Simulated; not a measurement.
With DFT-r²SCAN+D4 with PAW potentials, Cs in the bcc (W type) structure (Im-3m) relaxes to a = 6.244 Å. Cs has 8 nearest neighbours from 5.41 Å (cubic).

Electronic character: metallic (no gap).

Measured, for comparison: a (Å) 6.039 [static lattice; 0 K; as given in Gábor I. Csonka, John P. Perdew, Adrienn Ruzsinszky et al., Physical Review B (2009), arXiv:0903.4037] against 6.244. The calculation is for a static lattice.

The r²SCAN+D4 relaxation kept the symmetry of its start. The pairwise dispersion correction was not fitted to metals. Spin–orbit coupling is left out wherever it is not named.

Potentials: the later of the program's two PAW sets.
